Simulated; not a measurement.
La₅Si₃ in space group I4/mcm (No. 140; La on 16l, La on 4c, Si on 8h, Si on 4a), PBE (plane waves, PAW), all energies at zero smearing, with the estimated change up to a 700 eV cutoff added, with one set of potentials and settings (totals compare only within such a set). Cell of 16 atoms (10 La, 6 Si): -66325.458 eV.

| element | reference phase | E (eV/atom) |
|---|---|---|
| La | P6_3/mmc, 4 atoms in the cell | -6250.0953 |
| Si | Fd-3m, 2 atoms in the cell | -635.8096 |

Formation energy per atom, worked out: (-66325.458 − 10×(-6250.0953) − 6×(-635.8096))/16 = -0.603 eV/atom (-58 kJ per mol of atoms), at 0 K, without zero-point energy or fitted corrections.

Measured, for comparison: ΔH_f (eV/atom) -0.62 [room temperature; 298 K; as given in Amanda Wang, Ryan Kingsbury, Matthew McDermott et al., Scientific Reports (2021), doi:10.1038/s41598-021-94550-5] against -0.60. The calculation is for a static lattice.

The first step of the workflow began from a Materials Project structure, measured or hypothetical; the Crystallography Open Database files this formula in space group No. 140, but the cells were not matched. Whether it is the stable phase at ambient conditions was not checked. The PBE relaxation kept the symmetry of its start; its stability against distortions is not shown here. The workflow began spin-polarised and lost its moments. The references are the lowest solids computed at this level, not always the standard phases. Scalar-relativistic: spin–orbit coupling is off unless named, which matters more the heavier the elements.

Potentials: the later of the program's two PAW sets.
